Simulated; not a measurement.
With DFT-PBEsol with PAW potentials, FeGe in the cubic phase (P2_13; Ge on 4a, Fe on 4a) relaxes to a = 4.596 Å. Against the elements it lies at -0.20 eV/atom, with no fitted shifts.

Electronic character: metallic (no gap). The magnetic state found is ferromagnetic. The net moment is 0.51 μB per atom.

The bulk modulus is 183 GPa.

Measured, for comparison: a (Å) 4.699 [room temperature; 295 K; as given in H. Wilhelm, M. Schmidt, R. Cardoso-Gil et al., Science and Technology of Advanced Materials (2007), arXiv:cond-mat/0703031] against 4.596; B₀ (GPa) 147 [0 K or low temperature; 82 K; as given in H. Wilhelm, M. Schmidt, R. Cardoso-Gil et al., Science and Technology of Advanced Materials (2007), arXiv:cond-mat/0703031] against 183. The calculation is for a static lattice.

The cell was relaxed with PBEsol under the symmetry of its start. The final state is ferromagnetic, chosen from 4 collinear starts compared on coarse meshes (ties went to the first, and starts can fall back to one state), not a proven ground state. The references are the lowest solids computed at this level, not always the standard phases. Spin–orbit coupling is left out wherever it is not named.

Potentials: the later of the program's two PAW sets.
